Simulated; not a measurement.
# LiNH (quartet): the correlation ladder at angle Li2–N1–H3 = 90.8°, 6-31G, part 2 of 2

Gaussian basis; 6-31G, core rule «outside noble gas», up to 2 orbitals frozen. The steps go on from the part before.

## 12. CASSCF and NEVPT2, 5 electrons in 5 orbitals

Input file in.yaml:

```yaml
crystal:
  periodic: [false, false, false]
  atoms:
    - {symbol: N, position_ang: [-0.501721, 0.000000, 0.441093]}
    - {symbol: Li, position_ang: [0.979751, 0.000000, -1.061211]}
    - {symbol: H, position_ang: [0.225218, 0.000000, 1.178253]}
basis:
  gaussian: {orbitals: 6-31G}
magnetization: {spin_polarized: false, initial_magnetization: 3}
correlation: {method: sc_nevpt2, electrons: outside_noble_gas, active_space: {window: {electrons: 5, orbitals: 5}}}
```

Command:

```bash
$ dft run in.yaml --threads 1 --pin off --events-out ev --progress --plain --max-ram 2393MiB
```

The program printed:

```text
Functional definition: HF
  name "HF"
  cite "Fock, Z. Phys. 61, 126 (1930) doi:10.1007/BF01340294"
  parent pbe
  exchange = exact_x
  correlation = 0
290 factors; integrals over basis functions are off by at most 2.7e-4 eV
mean field evaluation 1: about -1696.3317 eV, gradient 9.1e0 eV
mean field evaluation 2: about -1696.3409 eV, gradient 9.1e0 eV
mean field evaluation 4: about -1696.8811 eV, gradient 9.7e-1 eV
mean field evaluation 8: about -1696.8960 eV, gradient 2.7e-3 eV
mean field -1696.89601788 eV, -62.3597784596 hartree, gradient 4.7e-6 eV, S^2 3.750000; 0 other end points of the search recorded, 0 dependent functions left out
reference -1696.89601788 eV, -62.3597784596 hartree; 7, 4 occupied and 13, 16 virtual orbitals, 290 factors
state -1697.55135522 eV, -62.3838616626 hartree
state -1697.55135522 eV, -62.3838616626 hartree; corrected -1698.67942621 eV, -62.4253175068 hartree
Total energy: -1698.67942621 eV, -62.4253175068 hartree
```

It took 0.12 s on 1 thread of AMD EPYC 9B45, shared host.

From the report: 17 determinants; active occupations 1.97, 1.00, 1.00, 1.00, 0.03.

## 13. Full CI

Changes to in.yaml since step 12:

```diff
@@ -9,2 +9,2 @@
 magnetization: {spin_polarized: false, initial_magnetization: 3}
-correlation: {method: sc_nevpt2, electrons: outside_noble_gas, active_space: {window: {electrons: 5, orbitals: 5}}}
+correlation: {method: fci, electrons: outside_noble_gas}
```

Same command.

The program printed:

```text
Functional definition: HF
  name "HF"
  cite "Fock, Z. Phys. 61, 126 (1930) doi:10.1007/BF01340294"
  parent pbe
  exchange = exact_x
  correlation = 0
446 factors; integrals over basis functions are off by at most 2.2e-7 eV
mean field evaluation 1: about -1696.3317 eV, gradient 9.1e0 eV
mean field evaluation 2: about -1696.3409 eV, gradient 9.1e0 eV
mean field evaluation 4: about -1696.8812 eV, gradient 9.7e-1 eV
mean field evaluation 8: about -1696.8960 eV, gradient 2.7e-3 eV
mean field -1696.89601855 eV, -62.3597784842 hartree, gradient 4.7e-6 eV, S^2 3.750000; 0 other end points of the search recorded, 0 dependent functions left out
mean field evaluation 16: about -1696.4791 eV, gradient 6.9e0 eV
2 core orbitals not correlated: weight in the atoms' cores, before any rotation towards them, 1.000 or more for the frozen orbitals, at most 0.000 for the correlated occupied ones
reference -1696.89601855 eV, -62.3597784842 hartree; 5, 2 occupied and 13, 16 virtual orbitals, 446 factors
state -1698.99892263 eV, -62.4370587839 hartree
Total energy: -1698.99892263 eV, -62.4370587839 hartree
```

Run time: 3 s. Hardware: 1 thread of AMD EPYC 9B45, shared host.

From the report: 658,896 determinants, symmetry A''.

## 14. How many determinants matter

Natural occupations of the FCI state about the gap (report; correlated orbitals 1 to 10): 1.981, 1.964, 0.997, 0.995, 0.994, 0.032, 0.014, 0.008, 0.008, 0.003. The count of effectively unpaired electrons, Σ n²(2 − n)², is 3.01; a single determinant of this spin has 3.

## 15. The ladder

The yardstick is full CI for this spin, exact in this basis with these frozen cores. Rows without a time are mean-field rows or come out of runs for another level: lower rungs of the coupled-cluster runs, CASSCF and MRCISD of the multireference runs, or the Hartree-Fock search.

Differences are taken before rounding.

```csv
method,energy from the lowest ROHF (meV),from FCI (meV),time
ROHF,0.0,+2102.9,
UHF,-124.8,+1978.1,
RMP2,-1677.1,+425.8,
UMP2,-1708.8,+394.1,
CISD,-2037.5,+65.4,0.21 s
RCCSD,-2076.6,+26.3,
UCCSD,-2077.5,+25.4,
RCCSD(T),-2095.2,+7.7,0.33 s
UCCSD(T),-2096.1,+6.8,0.39 s
BCCD(T),-2094.8,+8.1,0.3 s
RCCSDT,-2100.3,+2.6,
UCCSDT,-2101.2,+1.7,
RCCSDT(Q),-2102.6,+0.3,1.1 s
UCCSDT(Q),-2103.6,-0.7,1.1 s
RCCSDTQ,-2103.0,-0.1,8 s
UCCSDTQ,-2104.0,-1.1,8 s
CASSCF pair,-655.3,+1447.6,
NEVPT2 pair,-1783.4,+319.5,0.12 s
MRCISD pair,-2057.3,+45.7,
MRCISD+Q pair,-2093.0,+9.9,0.3 s
FCI,-2102.9,0,3 s
```

Among the levels timed on like hardware and quicker than the yardstick, those that no quicker one beats, quickest first: NEVPT2 pair (0.12 s, +319.5 meV); CISD (0.21 s, +65.4 meV); BCCD(T) (0.3 s, +8.1 meV); RCCSD(T) (0.33 s, +7.7 meV); UCCSD(T) (0.39 s, +6.8 meV); RCCSDT(Q) (1.1 s, +0.3 meV). Runs this short are mostly start-up, so their order is noise.

## 16. Summary of results

This closing draws on all 2 parts.

```
                         quantity                                                                                                             value
          FCI from the ROHF energy                                                                                                        -2.1029 eV
                    RMP2 from FCI                                                                                                        +425.8 meV
                    UMP2 from FCI                                                                                                        +394.1 meV
                   RCCSD from FCI                                                                                                         +26.3 meV
                RCCSD(T) from FCI                                                                                                          +7.7 meV
                UCCSD(T) from FCI                                                                                                          +6.8 meV
               RCCSDT(Q) from FCI                                                                                                          +0.3 meV
               UCCSDT(Q) from FCI                                                                                                          -0.7 meV
             NEVPT2 pair from FCI                                                                                                        +319.5 meV
           MRCISD+Q pair from FCI                                                                                                          +9.9 meV
levels within 1 kcal/mol (43 meV)  RCCSD, UCCSD, RCCSD(T), UCCSD(T), BCCD(T), RCCSDT, UCCSDT, RCCSDT(Q), UCCSDT(Q), RCCSDTQ, UCCSDTQ, MRCISD+Q pair
                    T1 diagnostic                                                                                                             0.020
   effectively unpaired electrons                                                                                                              3.01
```

**Reading.** RCCSD(T) misses by +7.7 meV, 0.4 % of the correlation energy. One determinant dominates. Of the multireference levels listed MRCISD+Q pair comes nearest in total energy (+9.9 meV), which doesn't show that its space is the better one. These misses are within one basis, not against nature; the frozen cores of restricted and unrestricted runs differ, which can shift their rows.

Levels on UHF freeze UHF's core orbitals, full CI those of ROHF, so the U rows can settle a little off it for that reason alone.

With open shells the CI space here admits some higher excitations, so it is larger than plain CISD.
